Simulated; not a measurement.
# C4H11P: one molecule under many settings

Aim: run C4H11P under a spread of inputs, and see what each costs and gives.

Method: the settings change from run to run; program: unnamed code, Gaussian basis.

### Step 1. The geometry

An earlier PBE0-D4 in a triple-zeta def2 set relaxation fixed the geometry.

SMILES `CC(C)(C)P`, 16 atoms, charge 0, spin multiplicity 1.

Atoms are counted from 1 here; the program's logs count them from 0.

Bond lengths: C1–C2 1.523 Å, C1–H6 1.092 Å, C1–H7 1.096 Å, C1–H8 1.092 Å, C2–C3 1.527 Å, C2–C4 1.527 Å, C2–P5 1.872 Å, C3–H9 1.093 Å, C3–H10 1.093 Å, C3–H11 1.095 Å, C4–H12 1.093 Å, C4–H13 1.093 Å, C4–H14 1.095 Å, P5–H15 1.422 Å, P5–H16 1.422 Å. Angles: C2–C1–H6 111.4°, C2–C1–H7 110.3°, C2–C1–H8 111.4°, H6–C1–H7 107.9°, H6–C1–H8 107.9°, H7–C1–H8 107.9°, C1–C2–C3 110.0°, C1–C2–C4 110.0°, C1–C2–P5 112.6°, C3–C2–C4 109.8°, C3–C2–P5 107.1°, C4–C2–P5 107.1°, C2–C3–H9 111.6°, C2–C3–H10 111.5°, C2–C3–H11 110.0°, H9–C3–H10 108.1°, H9–C3–H11 107.9°, H10–C3–H11 107.7° and more.

### Step 2. BHLYP/6-31G*

This run has density fitting with def2-universal-jkfit.

in.yaml reads:

```yaml
crystal:
  periodic: [false, false, false]
  atoms:
    - {symbol: C, position_ang: [-0.615400, 0.677270, -1.075560]}
    - {symbol: C, position_ang: [0.026137, -0.036318, 0.106541]}
    - {symbol: C, position_ang: [1.511009, 0.310002, 0.183873]}
    - {symbol: C, position_ang: [-0.145379, -1.546456, -0.037882]}
    - {symbol: P, position_ang: [-0.738810, 0.450808, 1.744025]}
    - {symbol: H, position_ang: [-0.509575, 1.761360, -0.991490]}
    - {symbol: H, position_ang: [-0.138865, 0.364417, -2.012121]}
    - {symbol: H, position_ang: [-1.680984, 0.447705, -1.148757]}
    - {symbol: H, position_ang: [1.996307, -0.188411, 1.026801]}
    - {symbol: H, position_ang: [1.665652, 1.386959, 0.292352]}
    - {symbol: H, position_ang: [2.017868, -0.008395, -0.732934]}
    - {symbol: H, position_ang: [-1.201097, -1.826205, -0.090093]}
    - {symbol: H, position_ang: [0.306323, -2.083834, 0.799748]}
    - {symbol: H, position_ang: [0.336327, -1.891545, -0.958589]}
    - {symbol: H, position_ang: [-0.728905, 1.857884, 1.539290]}
    - {symbol: H, position_ang: [-2.100599, 0.324769, 1.354818]}
basis:
  gaussian: {orbitals: "6-31G*", fitting: {mean_field: def2-universal-jkfit}}
hamiltonian: {xc: {name: BHLYP}}
output: {forces: true}
```

Command:

```console
> dft run in.yaml --threads 4 --pin off --events-out ev --progress --plain --max-ram 11315MiB
```

Output, shortened:

```text
Functional definition: BHLYP
  name "BHLYP"
  cite "Becke, J. Chem. Phys. 98, 1372 (1993) doi:10.1063/1.464304"
  cite "Becke, Phys. Rev. A 38, 3098 (1988) doi:10.1103/PhysRevA.38.3098"
  cite "Lee, Yang & Parr, Phys. Rev. B 37, 785 (1988) doi:10.1103/PhysRevB.37.785"
[...]
626 factors; integrals over basis functions are off by at most 7.6e-2 eV
[...]
mean field -13612.83755113 eV, -500.2625528912 hartree, gradient 2.5e-5 eV, S^2 0.000000; 0 other end points of the search recorded, 0 dependent functions left out
[...]
reference -13612.83770528 eV, -500.2625585563 hartree; 25, 25 occupied and 76, 76 virtual orbitals, 626 factors
Total energy: -13612.83770528 eV, -500.2625585563 hartree
Atom 0 at    -0.615400     0.677270    -1.075560 Å, force    -0.093788     0.109496    -0.216772 eV/Å
Atom 1 at     0.026137    -0.036318     0.106541 Å, force     0.013819    -0.023819     0.095320 eV/Å
Atom 2 at     1.511009     0.310002     0.183873 Å, force     0.262596     0.027271    -0.041080 eV/Å
Atom 3 at    -0.145379    -1.546456    -0.037882 Å, force     0.009434    -0.255932    -0.074561 eV/Å
Atom 4 at    -0.738810     0.450808     1.744025 Å, force    -0.339127     0.306857    -0.026390 eV/Å
Atom 5 at    -0.509575     1.761360    -0.991490 Å, force    -0.021070    -0.176595    -0.038125 eV/Å
Atom 6 at    -0.138865     0.364417    -2.012121 Å, force    -0.099166     0.069901     0.155675 eV/Å
Atom 7 at    -1.680984     0.447705    -1.148757 Å, force     0.176052     0.044509    -0.011446 eV/Å
Atom 8 at     1.996307    -0.188411     1.026801 Å, force    -0.065480     0.089115    -0.156127 eV/Å
Atom 9 at     1.665652     1.386959     0.292352 Å, force    -0.007295    -0.181208    -0.023121 eV/Å
Atom 10 at     2.017868    -0.008395    -0.732934 Å, force    -0.056952     0.068153     0.163914 eV/Å
Atom 11 at    -1.201097    -1.826205    -0.090093 Å, force     0.180353     0.029362     0.001666 eV/Å
Atom 12 at     0.306323    -2.083834     0.799748 Å, force    -0.077775     0.075644    -0.157431 eV/Å
Atom 13 at     0.336327    -1.891545    -0.958589 Å, force    -0.092987     0.027474     0.159414 eV/Å
Atom 14 at    -0.728905     1.857884     1.539290 Å, force     0.031144    -0.188332     0.074484 eV/Å
Atom 15 at    -2.100599     0.324769     1.354818 Å, force     0.180240    -0.021898     0.094580 eV/Å
Dipole moment:     0.022231     0.013550    -0.277699 e Å
```

Run time: 0.65 s. Hardware: 4 threads of Intel Xeon Platinum 8488C, shared host.

Largest force 0.458 eV/Å, dipole 1.34 D.

### Step 3. wB97M-V/6-31++G**

Options: charge -1, multiplicity 2.

in.yaml: that of step 2 with these lines changed.

```diff
@@ -20,4 +20,6 @@
 basis:
-  gaussian: {orbitals: "6-31G*", fitting: {mean_field: def2-universal-jkfit}}
-hamiltonian: {xc: {name: BHLYP}}
+  gaussian: {orbitals: "6-31++G**"}
+total_charge: -1
+magnetization: {spin_polarized: true, initial_magnetization: 1}
+hamiltonian: {xc: {name: wB97M-V}}
 output: {forces: true}
```

Same command.

Output:

```text
Functional definition: wB97M-V
  name "wB97M-V"
  cite "Mardirossian & Head-Gordon, J. Chem. Phys. 144, 214110 (2016) doi:10.1063/1.4952647"
  cite "Becke, J. Chem. Phys. 107, 8554 (1997) doi:10.1063/1.475007"
  cite "Vydrov & Van Voorhis, J. Chem. Phys. 133, 244103 (2010) doi:10.1063/1.3521275"
  # Of w^i u^j: cxij and so on, Table III.
  parameter omega = 0.3/bohr
  parameter cx = 0.15
  parameter cx01 = 1.007
  parameter cx10 = 0.259
  parameter css00 = 0.443
  parameter css04 = -1.437
  parameter css10 = -4.535
  parameter css20 = -3.390
  parameter css43 = 4.278
  parameter cos00 = 1.000
  parameter cos10 = 1.358
  parameter cos20 = 2.924
  parameter cos21 = -8.812
  parameter cos60 = -1.390
  parameter cos61 = 9.142
  parameter b = 6.0
  parameter c = 0.01
  gx(w, u) = 1 - cx + cx01*u + cx10*w
  gss(w, u) = css00 + css04*u^4 + css10*w + css20*w^2 + css43*w^4*u^3
  gos(w, u) = cos00 + cos10*w + (cos20 + cos21*u)*w^2 + (cos60 + cos61*u)*w^6
  exchange = spin_sum(e_x_unif_sr(omega)*gx(b97_w, b97_u_x)) + cx*exact_x_sr(omega) + exact_x_lr(omega)
  correlation = spin_sum(e_c_pw_mod_same_spin*gss(b97_w, b97_u_same))
      + integral(e_c_pw_mod_opposite_spin*gos(b97_w_opposite, b97_u_opposite)) + vv10(b, c)
1502 factors; integrals over basis functions are off by at most 1.3e-3 eV
442 factors; integrals over basis functions are off by at most 1.1e-5 eV
mean field evaluation 1: about -13607.2673 eV, gradient 2.9e1 eV
mean field evaluation 2: about -13609.3677 eV, gradient 2.2e1 eV
mean field evaluation 4: about -13611.8874 eV, gradient 1.6e0 eV
mean field evaluation 8: about -13612.1218 eV, gradient 2.3e-1 eV
mean field evaluation 16: about -13612.1303 eV, gradient 1.2e-2 eV
mean field evaluation 32: about -13612.1303 eV, gradient 6.6e-5 eV
a density is far from that of the atoms, so the factors are made again for it
1529 factors; integrals over basis functions are off by at most 1.3e-3 eV
447 factors; integrals over basis functions are off by at most 1.1e-5 eV
mean field -13612.13027436 eV, -500.2365609495 hartree, gradient 1.6e-5 eV, S^2 0.750184; 0 other end points of the search recorded, 0 dependent functions left out
the calculation of the forces begins
reference -13612.13031188 eV, -500.2365623284 hartree; 26, 25 occupied and 139, 140 virtual orbitals, 1529 factors
Total energy: -13612.13031188 eV, -500.2365623284 hartree
Atom 0 at    -0.615400     0.677270    -1.075560 Å, force    -0.033733     0.040034    -0.083402 eV/Å
Atom 1 at     0.026137    -0.036318     0.106541 Å, force    -0.029829     0.011685     0.123821 eV/Å
Atom 2 at     1.511009     0.310002     0.183873 Å, force     0.105477     0.011772    -0.003801 eV/Å
Atom 3 at    -0.145379    -1.546456    -0.037882 Å, force     0.001391    -0.104444    -0.017354 eV/Å
Atom 4 at    -0.738810     0.450808     1.744025 Å, force    -0.010466    -0.011799     0.176800 eV/Å
Atom 5 at    -0.509575     1.761360    -0.991490 Å, force     0.008453     0.152276    -0.004480 eV/Å
Atom 6 at    -0.138865     0.364417    -2.012121 Å, force     0.043329    -0.026047    -0.104256 eV/Å
Atom 7 at    -1.680984     0.447705    -1.148757 Å, force    -0.148413    -0.023695    -0.025353 eV/Å
Atom 8 at     1.996307    -0.188411     1.026801 Å, force     0.077595    -0.065419     0.101059 eV/Å
Atom 9 at     1.665652     1.386959     0.292352 Å, force     0.030649     0.137514     0.004890 eV/Å
Atom 10 at     2.017868    -0.008395    -0.732934 Å, force     0.075533    -0.029672    -0.112014 eV/Å
Atom 11 at    -1.201097    -1.826205    -0.090093 Å, force    -0.132544    -0.045260    -0.016877 eV/Å
Atom 12 at     0.306323    -2.083834     0.799748 Å, force     0.061931    -0.083092     0.099035 eV/Å
Atom 13 at     0.336327    -1.891545    -0.958589 Å, force     0.051550    -0.056421    -0.115073 eV/Å
Atom 14 at    -0.728905     1.857884     1.539290 Å, force     0.003650     0.106866    -0.004222 eV/Å
Atom 15 at    -2.100599     0.324769     1.354818 Å, force    -0.104574    -0.014298    -0.018775 eV/Å
Dipole moment:     0.020968    -0.055459     0.305570 e Å
```

Wall time 30 s (4 threads of Intel Xeon Platinum 8488C, shared host); peak memory 1 GiB.

Largest force 0.178 eV/Å, ⟨S²⟩ 0.750.

### Step 4. B2GP-PLYP/def2-mTZVPP

in.yaml: that of step 3 with these lines changed.

```diff
@@ -20,6 +20,4 @@
 basis:
-  gaussian: {orbitals: "6-31++G**"}
-total_charge: -1
-magnetization: {spin_polarized: true, initial_magnetization: 1}
-hamiltonian: {xc: {name: wB97M-V}}
+  gaussian: {orbitals: def2-mTZVPP}
+hamiltonian: {xc: {name: B2GP-PLYP}}
 output: {forces: true}
```

The command is unchanged.

Output, shortened:

```text
Functional definition: B2GP-PLYP
  name "B2GP-PLYP"
  cite "Karton, Tarnopolsky, Lamère, Schatz & Martin, J. Phys. Chem. A 112, 12868 (2008) doi:10.1021/jp801805p"
  cite "Becke, Phys. Rev. A 38, 3098 (1988) doi:10.1103/PhysRevA.38.3098"
  cite "Lee, Yang & Parr, Phys. Rev. B 37, 785 (1988) doi:10.1103/PhysRevB.37.785"
[...]
1487 factors; integrals over basis functions are off by at most 1.6e-3 eV
[...]
mean field -13598.35158829 eV, -499.7302035760 hartree, gradient 3.0e-6 eV, S^2 0.000000; 0 other end points of the search recorded, 0 dependent functions left out
9 core orbitals not correlated: weight in the atoms' cores, before any rotation towards them, 1.000 or more for the frozen orbitals, at most 0.000 for the correlated occupied ones
reference -13598.35171986 eV, -499.7302084111 hartree; 16, 16 occupied and 133, 133 virtual orbitals, 1487 factors
[...]
Atom 6 at    -0.138865     0.364417    -2.012121 Å, force    -0.052918     0.034762     0.104688 eV/Å
Atom 7 at    -1.680984     0.447705    -1.148757 Å, force     0.110045     0.020708     0.005741 eV/Å
Atom 8 at     1.996307    -0.188411     1.026801 Å, force    -0.049445     0.045378    -0.088375 eV/Å
Atom 9 at     1.665652     1.386959     0.292352 Å, force    -0.015147    -0.106620    -0.012392 eV/Å
Atom 10 at     2.017868    -0.008395    -0.732934 Å, force    -0.048632     0.037848     0.096894 eV/Å
Atom 11 at    -1.201097    -1.826205    -0.090093 Å, force     0.104639     0.027822     0.003415 eV/Å
Atom 12 at     0.306323    -2.083834     0.799748 Å, force    -0.040577     0.055460    -0.086926 eV/Å
Atom 13 at     0.336327    -1.891545    -0.958589 Å, force    -0.054348     0.031312     0.096401 eV/Å
Atom 14 at    -0.728905     1.857884     1.539290 Å, force     0.020632    -0.159293     0.046323 eV/Å
Atom 15 at    -2.100599     0.324769     1.354818 Å, force     0.153706    -0.010752     0.064266 eV/Å
Dipole moment:     0.023938     0.011028    -0.269388 e Å
```

Run time: 4.6 s. Hardware: 4 threads of Intel Xeon Platinum 8488C, shared host; peak memory 0.58 GiB.

Largest force 0.402 eV/Å, dipole 1.30 D.

### Step 5. PBE0/pcseg-2

Set apart from the defaults: atoms shaken by 0.08 Å, D3(BJ) with three-body dispersion.

in.yaml reads:

```yaml
crystal:
  periodic: [false, false, false]
  atoms:
    - {symbol: C, position_ang: [-0.591048, 0.757274, -1.109787]}
    - {symbol: C, position_ang: [0.099470, -0.071733, 0.082911]}
    - {symbol: C, position_ang: [1.398435, 0.400365, 0.207402]}
    - {symbol: C, position_ang: [-0.200904, -1.476393, -0.016793]}
    - {symbol: P, position_ang: [-0.755383, 0.467930, 1.658155]}
    - {symbol: H, position_ang: [-0.536054, 1.758881, -0.981941]}
    - {symbol: H, position_ang: [-0.143903, 0.464123, -2.133726]}
    - {symbol: H, position_ang: [-1.801764, 0.551723, -1.101608]}
    - {symbol: H, position_ang: [2.034796, -0.197793, 1.066456]}
    - {symbol: H, position_ang: [1.649318, 1.336272, 0.351494]}
    - {symbol: H, position_ang: [2.137103, 0.096145, -0.637808]}
    - {symbol: H, position_ang: [-1.253088, -1.837542, -0.080936]}
    - {symbol: H, position_ang: [0.358539, -2.037073, 0.837574]}
    - {symbol: H, position_ang: [0.432376, -1.825623, -0.935993]}
    - {symbol: H, position_ang: [-0.657174, 1.776066, 1.567963]}
    - {symbol: H, position_ang: [-2.154560, 0.408791, 1.368018]}
basis:
  gaussian: {orbitals: pcseg-2}
hamiltonian: {xc: {name: PBE0}, dispersion: d3bjatm}
output: {forces: true}
```

Same command.

Output:

```text
Functional definition: PBE0
  name "PBE0"
  cite "Adamo & Barone, J. Chem. Phys. 110, 6158 (1999) doi:10.1063/1.478522"
  cite "Perdew, Burke & Ernzerhof, Phys. Rev. Lett. 77, 3865 (1996) doi:10.1103/PhysRevLett.77.3865"
  parent pbe
  parameter a = 0.25
  parameter kappa = 0.804
  parameter beta = 0.06672455060314922
  exchange = (1 - a)*pbe_x(kappa = kappa, mu = beta*pi^2/3) + a*exact_x
  correlation = pbe_c(beta = beta)
1503 factors; their error is unknown
mean field evaluation 1: about -13593.1175 eV, gradient 7.7e1 eV
mean field evaluation 2: about -13573.6222 eV, gradient 1.1e2 eV
mean field evaluation 4: about -13607.1629 eV, gradient 6.5e0 eV
mean field evaluation 8: about -13607.2512 eV, gradient 6.7e-2 eV
mean field evaluation 16: about -13607.2581 eV, gradient 2.8e-4 eV
mean field -13607.25807769 eV, -500.0575110244 hartree, gradient 4.2e-5 eV, S^2 0.000000; 0 other end points of the search recorded, 0 dependent functions left out
the calculation of the forces begins
reference -13607.25812004 eV, -500.0575125805 hartree; 25, 25 occupied and 283, 283 virtual orbitals, 1503 factors
Total energy: -13607.60613135 eV, -500.0703017605 hartree
Atom 0 at    -0.591048     0.757274    -1.109787 Å, force    -2.423475    -4.829800    -0.953564 eV/Å
Atom 1 at     0.099470    -0.071733     0.082911 Å, force    -6.153829     3.489609    -1.041193 eV/Å
Atom 2 at     1.398435     0.400365     0.207402 Å, force     7.342312    -6.694109     0.399220 eV/Å
Atom 3 at    -0.200904    -1.476393    -0.016793 Å, force     3.036616    -4.114754    -0.772330 eV/Å
Atom 4 at    -0.755383     0.467930     1.658155 Å, force    -0.367981    -2.667003     1.422193 eV/Å
Atom 5 at    -0.536054     1.758881    -0.981941 Å, force     0.595435     3.241162     0.494618 eV/Å
Atom 6 at    -0.143903     0.464123    -2.133726 Å, force    -0.749507     0.352381     1.506082 eV/Å
Atom 7 at    -1.801764     0.551723    -1.101608 Å, force     3.056759     0.198844    -0.290592 eV/Å
Atom 8 at     2.034796    -0.197793     1.066456 Å, force    -1.698426     1.350205    -1.450773 eV/Å
Atom 9 at     1.649318     1.336272     0.351494 Å, force     0.279985     5.084563     0.855142 eV/Å
Atom 10 at     2.137103     0.096145    -0.637808 Å, force    -1.491461     0.291371     0.565927 eV/Å
Atom 11 at    -1.253088    -1.837542    -0.080936 Å, force     0.822128     0.662745    -0.019278 eV/Å
Atom 12 at     0.358539    -2.037073     0.837574 Å, force    -1.226986     0.773075    -1.144433 eV/Å
Atom 13 at     0.432376    -1.825623    -0.935993 Å, force    -1.472591     0.064484     1.130144 eV/Å
Atom 14 at    -0.657174     1.776066     1.567963 Å, force     0.159855     2.794066    -0.375493 eV/Å
Atom 15 at    -2.154560     0.408791     1.368018 Å, force     0.291166     0.003160    -0.325673 eV/Å
Dipole moment:     0.050824     0.069224    -0.279460 e Å
```

Wall time 4.2 s (4 threads of Intel Xeon Platinum 8488C, shared host); peak memory 1 GiB.

Largest force 9.944 eV/Å, dipole 1.40 D.

### Step 6. B97/aug-cc-pVDZ

This run has charge +1, multiplicity 2.

in.yaml reads:

```yaml
crystal:
  periodic: [false, false, false]
  atoms:
    - {symbol: C, position_ang: [-0.615400, 0.677270, -1.075560]}
    - {symbol: C, position_ang: [0.026137, -0.036318, 0.106541]}
    - {symbol: C, position_ang: [1.511009, 0.310002, 0.183873]}
    - {symbol: C, position_ang: [-0.145379, -1.546456, -0.037882]}
    - {symbol: P, position_ang: [-0.738810, 0.450808, 1.744025]}
    - {symbol: H, position_ang: [-0.509575, 1.761360, -0.991490]}
    - {symbol: H, position_ang: [-0.138865, 0.364417, -2.012121]}
    - {symbol: H, position_ang: [-1.680984, 0.447705, -1.148757]}
    - {symbol: H, position_ang: [1.996307, -0.188411, 1.026801]}
    - {symbol: H, position_ang: [1.665652, 1.386959, 0.292352]}
    - {symbol: H, position_ang: [2.017868, -0.008395, -0.732934]}
    - {symbol: H, position_ang: [-1.201097, -1.826205, -0.090093]}
    - {symbol: H, position_ang: [0.306323, -2.083834, 0.799748]}
    - {symbol: H, position_ang: [0.336327, -1.891545, -0.958589]}
    - {symbol: H, position_ang: [-0.728905, 1.857884, 1.539290]}
    - {symbol: H, position_ang: [-2.100599, 0.324769, 1.354818]}
basis:
  gaussian: {orbitals: aug-cc-pVDZ}
total_charge: 1
magnetization: {spin_polarized: true, initial_magnetization: 1}
hamiltonian: {xc: {name: B97}}
```

The command is unchanged.

Output, shortened:

```text
Functional definition: B97
  name "B97"
  cite "Becke, J. Chem. Phys. 107, 8554 (1997) doi:10.1063/1.475007"
[...]
      + integral(e_c_pw_opposite_spin*poly(b97_u_opposite, cos0, cos1, cos2))
1982 factors; their error is unknown
[...]
mean field -13605.02257666 eV, -499.9753578768 hartree, gradient 5.8e-5 eV, S^2 0.753127; 0 other end points of the search recorded, 0 dependent functions left out
reference -13605.02263141 eV, -499.9753598887 hartree; 25, 24 occupied and 193, 194 virtual orbitals, 1982 factors
Total energy: -13605.02263141 eV, -499.9753598887 hartree
```

Run time: 9.5 s. Hardware: 4 threads of Intel Xeon Platinum 8488C, shared host; peak memory 1.1 GiB.

⟨S²⟩ 0.753.

### Step 7. BLYP/def2-SVP

in.yaml: that of step 6 with these lines changed.

```diff
@@ -20,5 +20,4 @@
 basis:
-  gaussian: {orbitals: aug-cc-pVDZ}
-total_charge: 1
-magnetization: {spin_polarized: true, initial_magnetization: 1}
-hamiltonian: {xc: {name: B97}}
+  gaussian: {orbitals: def2-SVP}
+hamiltonian: {xc: {name: BLYP}}
+output: {forces: true}
```

The command is unchanged.

Output, shortened:

```text
Functional definition: BLYP
  name "BLYP"
  cite "Becke, Phys. Rev. A 38, 3098 (1988) doi:10.1103/PhysRevA.38.3098"
  cite "Lee, Yang & Parr, Phys. Rev. B 37, 785 (1988) doi:10.1103/PhysRevB.37.785"
[...]
1477 factors; their error is unknown
[...]
mean field -13606.84779876 eV, -500.0424335516 hartree, gradient 2.7e-5 eV, S^2 0.000000; 0 other end points of the search recorded, 0 dependent functions left out
[...]
reference -13606.84812005 eV, -500.0424453591 hartree; 25, 25 occupied and 104, 104 virtual orbitals, 1477 factors
Total energy: -13606.84812005 eV, -500.0424453591 hartree
Atom 0 at    -0.615400     0.677270    -1.075560 Å, force    -0.024633     0.030025    -0.067475 eV/Å
Atom 1 at     0.026137    -0.036318     0.106541 Å, force     0.021573    -0.005841    -0.111345 eV/Å
Atom 2 at     1.511009     0.310002     0.183873 Å, force     0.079071     0.016127     0.005421 eV/Å
[...]
Atom 6 at    -0.138865     0.364417    -2.012121 Å, force     0.199546    -0.119615    -0.486769 eV/Å
Atom 7 at    -1.680984     0.447705    -1.148757 Å, force    -0.530292    -0.088709    -0.085947 eV/Å
Atom 8 at     1.996307    -0.188411     1.026801 Å, force     0.285573    -0.228450     0.398118 eV/Å
Atom 9 at     1.665652     1.386959     0.292352 Å, force     0.129279     0.523674     0.045997 eV/Å
Atom 10 at     2.017868    -0.008395    -0.732934 Å, force     0.291582    -0.137440    -0.432055 eV/Å
Atom 11 at    -1.201097    -1.826205    -0.090093 Å, force    -0.506136    -0.188329    -0.038533 eV/Å
Atom 12 at     0.306323    -2.083834     0.799748 Å, force     0.213093    -0.310282     0.388230 eV/Å
Atom 13 at     0.336327    -1.891545    -0.958589 Å, force     0.221051    -0.215769    -0.441525 eV/Å
Atom 14 at    -0.728905     1.857884     1.539290 Å, force    -0.022350     0.411702    -0.047559 eV/Å
Atom 15 at    -2.100599     0.324769     1.354818 Å, force    -0.403206    -0.014162    -0.098720 eV/Å
Dipole moment:     0.025143     0.006008    -0.236734 e Å
```

Run time: 0.85 s. Hardware: 4 threads of Intel Xeon Platinum 8488C, shared host.

Largest force 0.998 eV/Å, dipole 1.14 D.

[end of part 1 of 2]
